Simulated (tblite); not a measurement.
## Reproducing measurements on nitrosyl chloride

**Experimental background.**

CRC Handbook of Chemistry and Physics lists, for the gas at 298.15 K: standard entropy 261.7 J/(mol K).

The results are set against them at the end.

Species: nitrosyl chloride, ClNO.
Atom-mapped SMILES: `[O:1]=[N:2][Cl:3]`

Geometry (GFN2-xTB, Å), atoms numbered from 1 in this order:
```xyz
3
ClNO angstrom
O     -1.1231   -0.2997   -0.0024
N     -0.2637    0.4842   -0.0121
Cl     1.3983   -0.1871    0.0019
```

GFN2-xTB wavenumbers (cm⁻¹, harmonic, unscaled, at the method's own geometry): 441, 651, 1712. Point group Cs, symmetry number 1. Entropy at 298.15 K and 1 bar in J/(mol K): translation 160.9, rotation 92.1, vibration 5.0.

Results beside the measurements:

**Standard entropy at 298.15 K.** Measured: 261.7 J/(mol K) (298.15 K; CRC Handbook of Chemistry and Physics).

```
                                        level  computed (J/(mol K))  computed − measured (J/(mol K))  % (from the printed values)
GFN2-xTB, rigid rotor and harmonic oscillator                 258.0                             -3.7                           -1
```

Ideal gas at 1 bar, most abundant isotopes; table values of this kind come from calorimetry or from spectroscopic constants.

No measured geometry was used, and the causes of the misses weren't examined.
